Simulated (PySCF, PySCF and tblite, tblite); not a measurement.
# C6H10: conformers and averaged spectra, part 2 of 3

PySCF and tblite. Atoms count from 0.

### Step 7. Shieldings, conformer 3: CAM-B3LYP/pcSseg-1 in chloroform

The job: settings as JSON, then the geometry in Å.

```
{"job": {"xc": "CAM-B3LYP", "basis": "pcSseg-1", "solvent": "chloroform", "kind": "nmr", "pop": false}, "charge": 0, "multiplicity": 1}
C      3.436028     0.388506    -0.426192
C      2.240635     0.411196    -0.472072
C      0.792744     0.418330    -0.509337
C      0.212349    -0.657007     0.415984
C     -1.308668    -0.768184     0.315147
C     -2.035580     0.476066     0.813233
H      4.484239     0.377767    -0.394306
H      0.464006     0.237090    -1.537450
H      0.442176     1.408138    -0.206019
H      0.494487    -0.432703     1.447341
H      0.657452    -1.620235     0.154327
H     -1.590037    -0.962646    -0.722928
H     -1.631172    -1.626915     0.909157
H     -1.832690     1.332807     0.175322
H     -1.723275     0.718552     1.827054
H     -3.110290     0.308182     0.817382
```

Log:

```text
coarse grid: 12720 points
cycle   1  E = -234.3398066390  dE =  7.015e-01  |g| = 3.475e-01  |ddm| = 3.588e+00
cycle   2  E = -234.3583793691  dE = -1.857e-02  |g| = 2.437e-01  |ddm| = 6.818e-01
cycle   3  E = -234.3726335784  dE = -1.425e-02  |g| = 4.402e-02  |ddm| = 2.001e-01
cycle   4  E = -234.3728996232  dE = -2.660e-04  |g| = 3.087e-02  |ddm| = 5.844e-02
cycle   5  E = -234.3731210626  dE = -2.214e-04  |g| = 5.147e-03  |ddm| = 2.161e-02
cycle   6  E = -234.3731270966  dE = -6.034e-06  |g| = 1.185e-03  |ddm| = 4.987e-03
final grid: 120968 points
cycle   7  E = -234.4263544206  dE = -3.195e-05  |g| = 4.487e-03  |ddm| = 2.424e-02
cycle   8  E = -234.4263550863  dE = -6.657e-07  |g| = 4.226e-03  |ddm| = 6.972e-03
cycle   9  E = -234.4263594722  dE = -4.386e-06  |g| = 6.097e-04  |ddm| = 3.130e-03
cycle  10  E = -234.4263595469  dE = -7.467e-08  |g| = 2.346e-04  |ddm| = 5.063e-04
cycle  11  E = -234.4263595596  dE = -1.271e-08  |g| = 4.384e-05  |ddm| = 2.168e-04
cycle  12  E = -234.4263595601  dE = -4.954e-10  |g| = 6.527e-06  |ddm| = 4.750e-05
converged SCF energy = -234.4263595601

GIAO shielding tensors (ppm)
atom      isotropic    diamagn.    paramagn.     s11        s22        s33       span
  0 C      110.447     256.695    -146.248     37.241     38.907    255.192    217.951
  1 C       91.688     260.015    -168.327    -16.041     -7.376    298.480    314.522
  2 C      166.834     249.698     -82.864    150.183    171.298    179.021     28.838
  3 C      148.852     247.691     -98.839    134.793    144.689    167.072     32.279
  4 C      158.649     245.364     -86.715    151.265    155.254    169.428     18.162
  5 C      170.856     245.985     -75.130    155.518    171.540    185.509     29.992
  6 H       30.180      33.624      -3.443     24.896     24.914     40.731     15.835
  7 H       29.832      28.973       0.860     24.274     30.187     35.036     10.762
  8 H       29.258      29.532      -0.274     23.201     30.702     33.870     10.669
  9 H       30.277      31.879      -1.602     26.351     30.161     34.320      7.969
 10 H       29.908      31.373      -1.466     24.945     29.993     34.784      9.839
 11 H       30.523      30.756      -0.233     26.274     29.453     35.842      9.568
 12 H       30.091      29.702       0.390     24.724     28.930     36.620     11.896
 13 H       30.695      30.263       0.432     25.901     30.520     35.665      9.765
 14 H       31.079      29.695       1.384     27.125     29.128     36.983      9.857
 15 H       30.596      27.744       2.851     26.048     27.822     37.917     11.869
```

Wall time 17 s (1 thread of Arm Neoverse V2, shared host); peak memory 0.95 GiB.

In short: HOMO -9.10 eV, LUMO 2.32 eV; dipole 1.10 D.

### Step 8. Shieldings, conformer 4: CAM-B3LYP/pcSseg-1 in chloroform

The job: settings as JSON, then the geometry in Å.

```
{"job": {"xc": "CAM-B3LYP", "basis": "pcSseg-1", "solvent": "chloroform", "kind": "nmr", "pop": false}, "charge": 0, "multiplicity": 1}
C      2.720113     1.008419    -0.205913
C      1.922379     0.136162    -0.391934
C      0.944882    -0.912736    -0.598340
C     -0.095286    -0.952042     0.528167
C     -0.889227     0.347217     0.664168
C     -1.801232     0.621572    -0.526314
H      3.424666     1.769819    -0.051122
H      1.466742    -1.873744    -0.642831
H      0.452131    -0.753804    -1.560948
H      0.419355    -1.149507     1.471791
H     -0.783225    -1.780364     0.340367
H     -1.498018     0.286275     1.569631
H     -0.191437     1.178360     0.786605
H     -1.222750     0.806252    -1.427999
H     -2.412986     1.500525    -0.336226
H     -2.463705    -0.223460    -0.705146
```

Log:

```text
coarse grid: 12720 points
cycle   1  E = -234.3391232210  dE =  7.046e-01  |g| = 3.485e-01  |ddm| = 3.515e+00
cycle   2  E = -234.3574123960  dE = -1.829e-02  |g| = 2.464e-01  |ddm| = 6.510e-01
cycle   3  E = -234.3721816509  dE = -1.477e-02  |g| = 3.960e-02  |ddm| = 2.028e-01
cycle   4  E = -234.3724189077  dE = -2.373e-04  |g| = 2.655e-02  |ddm| = 5.140e-02
cycle   5  E = -234.3725798157  dE = -1.609e-04  |g| = 5.952e-03  |ddm| = 1.975e-02
cycle   6  E = -234.3725877768  dE = -7.961e-06  |g| = 1.271e-03  |ddm| = 5.665e-03
final grid: 120968 points
cycle   7  E = -234.4260975693  dE = -3.202e-05  |g| = 4.547e-03  |ddm| = 2.453e-02
cycle   8  E = -234.4260978299  dE = -2.606e-07  |g| = 4.489e-03  |ddm| = 7.045e-03
cycle   9  E = -234.4261027139  dE = -4.884e-06  |g| = 7.362e-04  |ddm| = 3.439e-03
cycle  10  E = -234.4261028288  dE = -1.149e-07  |g| = 2.211e-04  |ddm| = 5.576e-04
cycle  11  E = -234.4261028402  dE = -1.140e-08  |g| = 3.829e-05  |ddm| = 1.858e-04
cycle  12  E = -234.4261028406  dE = -3.844e-10  |g| = 7.418e-06  |ddm| = 4.410e-05
converged SCF energy = -234.4261028406

GIAO shielding tensors (ppm)
atom      isotropic    diamagn.    paramagn.     s11        s22        s33       span
  0 C      108.949     256.964    -148.015     32.251     37.517    257.077    224.826
  1 C       93.143     265.531    -172.388    -11.946     -4.441    295.815    307.761
  2 C      168.972     247.793     -78.821    152.729    170.787    183.401     30.671
  3 C      152.188     247.149     -94.961    144.015    152.817    159.731     15.716
  4 C      162.874     246.537     -83.663    155.549    162.366    170.707     15.159
  5 C      171.975     246.603     -74.628    155.507    173.642    186.776     31.270
  6 H       30.175      33.981      -3.806     24.668     24.944     40.914     16.246
  7 H       29.350      26.636       2.713     23.534     28.145     36.369     12.835
  8 H       29.318      29.700      -0.382     25.280     28.354     34.320      9.040
  9 H       30.031      30.944      -0.913     25.293     28.683     36.117     10.823
 10 H       30.435      31.240      -0.804     26.042     28.896     36.368     10.326
 11 H       30.269      30.586      -0.317     24.766     28.966     37.073     12.307
 12 H       29.875      32.230      -2.355     25.584     29.499     34.542      8.958
 13 H       30.563      31.070      -0.507     25.640     30.523     35.526      9.886
 14 H       30.599      28.904       1.695     26.082     27.788     37.926     11.845
 15 H       31.185      29.861       1.324     27.043     28.855     37.658     10.614
```

It took 17 s on 1 thread of Arm Neoverse V2, shared host; peak memory 0.94 GiB.

This run: HOMO -9.13 eV, LUMO 2.21 eV; dipole 0.90 D.

### Step 9. Shieldings, conformer 5: CAM-B3LYP/pcSseg-1 in chloroform

The job: settings as JSON, then the geometry in Å.

```
{"job": {"xc": "CAM-B3LYP", "basis": "pcSseg-1", "solvent": "chloroform", "kind": "nmr", "pop": false}, "charge": 0, "multiplicity": 1}
C      1.578094     2.182674     0.321608
C      1.444376     0.998021     0.425668
C      1.322241    -0.441608     0.531354
C      0.378750    -1.043573    -0.520166
C     -1.102051    -0.923930    -0.160210
C     -1.610879     0.511852    -0.152384
H      1.677348     3.223328     0.237395
H      0.970384    -0.699852     1.534732
H      2.321767    -0.869816     0.404777
H      0.620277    -2.104454    -0.626672
H      0.560062    -0.561667    -1.483525
H     -1.678940    -1.501314    -0.887665
H     -1.271050    -1.373328     0.822021
H     -2.680655     0.530922     0.045069
H     -1.429634     0.984182    -1.115347
H     -1.107687     1.097509     0.611934
```

Log:

```text
coarse grid: 12720 points
cycle   1  E = -234.3360204061  dE =  7.074e-01  |g| = 3.516e-01  |ddm| = 3.533e+00
cycle   2  E = -234.3543171321  dE = -1.830e-02  |g| = 2.506e-01  |ddm| = 6.474e-01
cycle   3  E = -234.3695580357  dE = -1.524e-02  |g| = 4.030e-02  |ddm| = 2.051e-01
cycle   4  E = -234.3698029686  dE = -2.449e-04  |g| = 2.706e-02  |ddm| = 5.169e-02
cycle   5  E = -234.3699699740  dE = -1.670e-04  |g| = 6.117e-03  |ddm| = 2.008e-02
cycle   6  E = -234.3699783855  dE = -8.411e-06  |g| = 1.255e-03  |ddm| = 5.961e-03
final grid: 120968 points
cycle   7  E = -234.4233854991  dE = -3.181e-05  |g| = 4.451e-03  |ddm| = 2.200e-02
cycle   8  E = -234.4233858826  dE = -3.835e-07  |g| = 4.344e-03  |ddm| = 6.879e-03
cycle   9  E = -234.4233904637  dE = -4.581e-06  |g| = 6.830e-04  |ddm| = 3.372e-03
cycle  10  E = -234.4233905610  dE = -9.731e-08  |g| = 2.299e-04  |ddm| = 5.384e-04
cycle  11  E = -234.4233905734  dE = -1.245e-08  |g| = 3.845e-05  |ddm| = 1.951e-04
cycle  12  E = -234.4233905738  dE = -4.142e-10  |g| = 7.969e-06  |ddm| = 4.709e-05
converged SCF energy = -234.4233905738

GIAO shielding tensors (ppm)
atom      isotropic    diamagn.    paramagn.     s11        s22        s33       span
  0 C      108.202     257.610    -149.408     38.114     39.453    247.039    208.926
  1 C       89.468     265.429    -175.961    -18.136     -9.128    295.666    313.802
  2 C      164.766     247.104     -82.338    154.295    164.042    175.962     21.667
  3 C      151.594     246.817     -95.223    146.210    152.229    156.343     10.134
  4 C      155.075     245.826     -90.751    145.611    151.508    168.106     22.494
  5 C      168.072     247.330     -79.258    157.107    168.683    178.427     21.319
  6 H       30.095      34.077      -3.981     24.907     25.155     40.224     15.317
  7 H       29.710      28.893       0.817     25.883     28.372     34.875      8.993
  8 H       29.096      26.704       2.392     23.443     28.193     35.651     12.207
  9 H       29.940      30.281      -0.341     24.546     28.905     36.370     11.824
 10 H       30.326      31.299      -0.973     26.998     29.286     34.694      7.695
 11 H       29.989      29.858       0.131     24.768     28.573     36.626     11.859
 12 H       30.392      30.791      -0.399     26.517     28.871     35.787      9.270
 13 H       30.592      29.201       1.391     26.079     27.922     37.775     11.697
 14 H       30.859      31.243      -0.384     27.518     29.011     36.048      8.530
 15 H       29.805      31.937      -2.132     24.588     30.178     34.650     10.062
```

Run time: 18 s. Hardware: 1 thread of Arm Neoverse V2, shared host; peak memory 0.94 GiB.

Key values: HOMO -8.94 eV, LUMO 2.18 eV; dipole 0.99 D.

### Step 10. Averages: properties at CAM-B3LYP/pcSseg-1 in chloroform

The job: settings as JSON, then the geometry in Å.

```
{"job": {"study": "conf", "smiles": "C#CCCCC", "search": {"seed": 3491, "n_embed": 90, "ff_keep": 18, "window": 3.0, "nmax": 10, "temps": [150, 200, 250, 298.15, 400], "t_ref": 298.15, "order": 0.002}, "level": {"nmr": {"xc": "CAM-B3LYP", "basis": "pcSseg-1", "solvent": "chloroform"}}, "kind": "conf"}, "charge": 0, "multiplicity": 1}
C      2.956490    -0.203940     0.726986
C      2.109882     0.433084     0.171063
C      1.072754     1.180295    -0.510969
C     -0.158624     0.311272    -0.790360
C     -0.840747    -0.146404     0.496151
C     -2.052105    -1.024401     0.208811
H      3.703455    -0.753772     1.216655
H      1.477981     1.559992    -1.453859
H      0.787967     2.037120     0.107363
H      0.144295    -0.563997    -1.369917
H     -0.866665     0.885565    -1.393140
H     -0.120879    -0.700477     1.102532
H     -1.154389     0.728946     1.070739
H     -2.531306    -1.332612     1.135088
H     -1.754038    -1.917214    -0.336768
H     -2.781669    -0.484512    -0.391787
```

Log:

```text
conformer  sym    E(xTB)   E(DFT)   G(298.15 K)  weight  dipole/D
    1     C1      0.000    0.082    0.000   0.3774    0.918
    2     Cs      0.071    0.000    0.206   0.2665    1.073
    3     C1      0.605    0.553    0.490   0.1650    1.099
    4     C1      0.529    0.399    0.439   0.1799    0.901
    5     C1      0.995    1.963    2.084   0.0112    0.994

mean shielding (ppm) by class
class atoms           150 K      200 K      250 K   298.15 K      400 K
  0 C  0            109.798    109.764    109.744    109.729    109.702
  1 C  1             92.071     92.096     92.104     92.102     92.083
  2 C  2            165.077     165.33    165.497    165.608     165.75
  3 C  3            148.732     148.94    149.073    149.165    149.298
  4 C  4             158.42    158.647    158.781    158.859    158.935
  5 C  5            169.249    169.439    169.563    169.643    169.741
  6 H  6             30.165     30.166     30.166     30.166     30.166
  7 H  7,8           29.454     29.451     29.449     29.448     29.447
  8 H  9,10          30.268     30.261     30.255      30.25     30.243
  9 H  11,12         30.299     30.285     30.277     30.271     30.264
 10 H  13,14,15      30.703      30.71     30.713     30.715     30.716
```

Wall time 89 s (1 thread of Arm Neoverse V2, shared host). This counts the runs that the step sums up.

The search (ETKDG and KDG, MMFF94s, GFN2-xTB) embedded 90 structures, kept 5 distinct ones after the force field and 5 after xTB; 5 were carried on (window 3.0 kcal/mol at the search's own energies). Energies: CAM-B3LYP/pcSseg-1 in chloroform with D3(BJ).

The conformers at 298 K:

```tsv
no.	group	mirror pair	ΔE xTB	ΔE DFT	ΔG	weight (%)	μ (D)	C1–C2–C3–C4 (°)	C2–C3–C4–C5 (°)	A, B, C (GHz)
1	C1	yes	0.00	0.08	0.00	37.7	0.92	65	-179	7.41, 1.82, 1.57
2	Cs	no	0.07	0.00	0.21	26.7	1.07	180	180	14.58, 1.35, 1.28
3	C1	yes	0.60	0.55	0.49	16.5	1.10	-175	-66	12.14, 1.49, 1.42
4	C1	yes	0.53	0.40	0.44	18.0	0.90	60	67	6.11, 2.10, 1.88
5	C1	yes	0.99	1.96	2.08	1.1	0.99	-81	67	5.33, 2.56, 1.89
```

Energies in kcal/mol. ΔG holds xTB vibrations and rotation, symmetry numbers and mirror pairs.

Weights (%) by temperature:

```tsv
no.	150 K	200 K	250 K	298 K	400 K
1	43.6	41.3	39.3	37.7	35.2
2	36.7	31.8	28.7	26.7	23.8
4	11.2	14.6	16.7	18.0	19.6
3	8.4	12.1	14.7	16.5	18.9
5	0.1	0.2	0.6	1.1	2.4
```

How the weights hang on the way they are made:

```tsv
scheme	1	2	4	3	5	mean μ (D)
DFT free energy	38	27	18	16	1	0.99
DFT energy, symmetry counted	38	22	22	17	2	0.98
DFT energy alone	31	36	18	14	1	1.00
xTB energy, symmetry counted	42	18	17	15	8	0.98
xTB free energy	42	23	14	15	6	0.98
lowest conformer only	100	0	0	0	0	0.92
equal weights	20	20	20	20	20	1.00
conformers found from three starts alone	59	41	0	0	0	0.98
```

Shifts against references run at the same level (¹H TMS 31.76, ¹³C TMS 185.7 ppm of shielding), by class of atoms, at 298 K:

```tsv
atoms	environment	no. 1	no. 2	no. 4	average	measured
C1	alkyne carbon	93.8	93.8	92.6	93.6	83.0
C0	terminal alkyne carbon	76.5	75.1	76.8	76.0	66.0
C3	sp3 CH2	36.2	39.1	33.6	36.6	–
C4	sp3 CH2	27.1	29.0	22.9	26.9	–
C2	propargylic sp3 CH2	21.2	21.7	16.8	20.1	–
C5	methyl carbon	17.0	17.1	13.8	16.1	–
H7, H8	hydrogen on a propargylic sp3 CH2	2.36	2.23	2.43	2.31	–
H6	hydrogen on a terminal alkyne carbon	1.61	1.59	1.59	1.60	–
H9, H10	hydrogen on an sp3 CH2	1.41	1.54	1.53	1.51	–
H11, H12	hydrogen on an sp3 CH2	1.55	1.30	1.69	1.49	–
H13, H14, H15	hydrogen on a methyl carbon	1.08	1.08	0.98	1.05	–
```

Measured: solution, not stated per compound (mostly CDCl3 or CCl4); Pretsch, Buehlmann, Badertscher, Structure Determination of Organic Compounds, 4th ed. (2009).

Effective distances for nuclear Overhauser effects, ⟨r⁻⁶⟩^(−1/6) over all pairs of two classes (Å): H11···H13 2.60; H7···H9 2.61; H9···H11 2.63; H7···H11 2.95; H9···H13 2.97; H7···H13 3.45; H6···H13 6.06.

### Step 11. Shieldings, conformer 1: KT2/pcSseg-1

The job: settings as JSON, then the geometry in Å.

```
{"job": {"xc": "KT2", "basis": "pcSseg-1", "kind": "nmr", "pop": false}, "charge": 0, "multiplicity": 1}
C      2.956490    -0.203940     0.726986
C      2.109882     0.433084     0.171063
C      1.072754     1.180295    -0.510969
C     -0.158624     0.311272    -0.790360
C     -0.840747    -0.146404     0.496151
C     -2.052105    -1.024401     0.208811
H      3.703455    -0.753772     1.216655
H      1.477981     1.559992    -1.453859
H      0.787967     2.037120     0.107363
H      0.144295    -0.563997    -1.369917
H     -0.866665     0.885565    -1.393140
H     -0.120879    -0.700477     1.102532
H     -1.154389     0.728946     1.070739
H     -2.531306    -1.332612     1.135088
H     -1.754038    -1.917214    -0.336768
H     -2.781669    -0.484512    -0.391787
```

Log:

```text
coarse grid: 12720 points
cycle   1  E = -238.6181676867  dE =  4.240e-01  |g| = 5.682e-01  |ddm| = 3.597e+00
cycle   2  E = -238.5500498376  dE =  6.812e-02  |g| = 7.566e-01  |ddm| = 1.425e+00
cycle   3  E = -238.7098309522  dE = -1.598e-01  |g| = 8.646e-02  |ddm| = 8.533e-01
cycle   4  E = -238.7109171166  dE = -1.086e-03  |g| = 5.477e-02  |ddm| = 1.142e-01
cycle   5  E = -238.7116049893  dE = -6.879e-04  |g| = 2.143e-02  |ddm| = 5.261e-02
cycle   6  E = -238.7117249392  dE = -1.199e-04  |g| = 3.669e-03  |ddm| = 2.084e-02
cycle   7  E = -238.7117284092  dE = -3.470e-06  |g| = 6.518e-04  |ddm| = 4.279e-03
final grid: 120968 points
cycle   8  E = -238.7153128126  dE = -1.933e-04  |g| = 1.339e-02  |ddm| = 9.675e-02
cycle   9  E = -238.7152571400  dE =  5.567e-05  |g| = 1.936e-02  |ddm| = 2.945e-02
cycle  10  E = -238.7153485392  dE = -9.140e-05  |g| = 6.577e-03  |ddm| = 2.074e-02
cycle  11  E = -238.7153599038  dE = -1.136e-05  |g| = 9.299e-04  |ddm| = 5.260e-03
cycle  12  E = -238.7153601081  dE = -2.043e-07  |g| = 2.724e-04  |ddm| = 1.047e-03
cycle  13  E = -238.7153601282  dE = -2.006e-08  |g| = 4.991e-05  |ddm| = 3.908e-04
cycle  14  E = -238.7153601288  dE = -6.363e-10  |g| = 1.117e-05  |ddm| = 7.655e-05
converged SCF energy = -238.7153601288

GIAO shielding tensors (ppm)
atom      isotropic    diamagn.    paramagn.     s11        s22        s33       span
  0 C      118.747     257.288    -138.542     49.416     53.772    253.052    203.636
  1 C      104.260     260.407    -156.148      5.829     15.239    291.710    285.880
  2 C      162.213     251.677     -89.464    150.553    162.730    173.355     22.802
  3 C      148.555     250.976    -102.421    135.984    145.985    163.697     27.713
  4 C      157.510     249.552     -92.041    142.665    161.613    168.254     25.589
  5 C      168.438     246.609     -78.172    157.037    161.116    187.160     30.123
  6 H       30.152      35.291      -5.138     24.732     25.114     40.610     15.878
  7 H       28.830      26.770       2.060     23.250     27.913     35.328     12.077
  8 H       29.315      29.188       0.127     24.962     28.227     34.757      9.795
  9 H       30.233      32.810      -2.577     26.348     30.109     34.243      7.895
 10 H       30.196      32.409      -2.213     25.812     29.723     35.053      9.242
 11 H       29.420      32.803      -3.383     24.043     30.341     33.875      9.832
 12 H       30.519      32.334      -1.814     25.855     30.308     35.394      9.538
 13 H       30.251      28.392       1.859     25.760     27.667     37.326     11.566
 14 H       30.709      30.058       0.651     26.710     28.984     36.433      9.724
 15 H       30.690      29.384       1.305     26.717     28.786     36.565      9.848
```

Wall time 18 s (1 thread of Arm Neoverse V2, shared host); peak memory 0.76 GiB.

In short: HOMO -6.42 eV, LUMO 0.13 eV; dipole 0.72 D.

### Step 12. Single-point energy, conformer 1: BLYP/6-311G**

Changed since step 11:

```diff
@@ -1,2 +1,2 @@
-{"job": {"xc": "KT2", "basis": "pcSseg-1", "kind": "nmr", "pop": false}, "charge": 0, "multiplicity": 1}
+{"job": {"xc": "BLYP", "basis": "6-311G**", "kind": "sp"}, "charge": 0, "multiplicity": 1}
 C      2.956490    -0.203940     0.726986
```

Log:

```text
coarse grid: 12720 points
cycle   1  E = -234.3930174070  dE =  3.909e-01  |g| = 6.861e-01  |ddm| = 3.285e+00
cycle   2  E = -234.2531472833  dE =  1.399e-01  |g| = 9.896e-01  |ddm| = 1.423e+00
cycle   3  E = -234.5210471386  dE = -2.679e-01  |g| = 1.041e-01  |ddm| = 9.438e-01
cycle   4  E = -234.5223489293  dE = -1.302e-03  |g| = 7.594e-02  |ddm| = 1.289e-01
cycle   5  E = -234.5233679072  dE = -1.019e-03  |g| = 4.145e-02  |ddm| = 6.298e-02
cycle   6  E = -234.5237942107  dE = -4.263e-04  |g| = 6.447e-03  |ddm| = 3.030e-02
cycle   7  E = -234.5238044105  dE = -1.020e-05  |g| = 1.080e-03  |ddm| = 6.034e-03
cycle   8  E = -234.5238046854  dE = -2.749e-07  |g| = 3.510e-04  |ddm| = 1.154e-03
final grid: 120968 points
cycle   9  E = -234.5212142873  dE = -3.497e-05  |g| = 1.028e-02  |ddm| = 5.476e-02
cycle  10  E = -234.5211781314  dE =  3.616e-05  |g| = 1.550e-02  |ddm| = 1.907e-02
cycle  11  E = -234.5212394105  dE = -6.128e-05  |g| = 2.490e-03  |ddm| = 1.258e-02
cycle  12  E = -234.5212407917  dE = -1.381e-06  |g| = 9.082e-04  |ddm| = 1.941e-03
cycle  13  E = -234.5212409889  dE = -1.972e-07  |g| = 1.989e-04  |ddm| = 7.138e-04
cycle  14  E = -234.5212409989  dE = -1.004e-08  |g| = 3.144e-05  |ddm| = 1.711e-04
cycle  15  E = -234.5212409991  dE = -2.200e-10  |g| = 1.021e-05  |ddm| = 3.152e-05
converged SCF energy = -234.5212409991
```

Wall time 16 s (1 thread of Arm Neoverse V2, shared host); peak memory 0.59 GiB.

In short: HOMO -6.17 eV, LUMO 0.32 eV; dipole 0.68 D.

(Part 2 of 3 ends here.)
